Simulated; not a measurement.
**Question.** CrO₂ (rutile, P4_2/mnm) is relaxed with PBE in a plane-wave PAW code. What lattice parameters of the conventional cell result?

**Answer.** a = 4.444 Å, c = 2.922 Å.

These are the values of the symmetrised cell.

**Question.** Give the free coordinates with the occupied sites.

**Answer.** In one choice of origin and axes:

```tsv
atom	site	symmetry	x	y	z
Cr	2a	m.mm	0.0000	0.0000	0.0000
O	4f	m.2m	0.3037	0.3037	0.0000
```

**Question.** Is it a metal or does it have a gap at this level?

**Answer.** No gap at this level.

Measured, for comparison: gap (eV) 0.00 [metal; temperature not stated; as given in Steven P. Lewis, Philip B. Allen, Taizo Sasaki, Physical review. B, Condensed matter (1997), arXiv:mtrl-th/9608006] against 0.00; a (Å) 4.419 [room temperature; as given in Zenji Hiroi, Progress in Solid State Chemistry (2015), arXiv:1503.02262] against 4.444; c (Å) 2.915 [room temperature; as given in Zenji Hiroi, Progress in Solid State Chemistry (2015), arXiv:1503.02262] against 2.922. The calculation is for a static lattice.

The cell was relaxed with PBE under the symmetry of its start. The final state is ferromagnetic, chosen from 5 collinear starts compared on coarse meshes (ties went to the first, and starts can fall back to one state), not a proven ground state. Textbook magnetic order: ferromagnetic. No Hubbard U is applied. The compound may be a true metal, but semilocal functionals without U, or a wrong spin order, can also close a gap.

Potentials: the later of the program's two PAW sets.
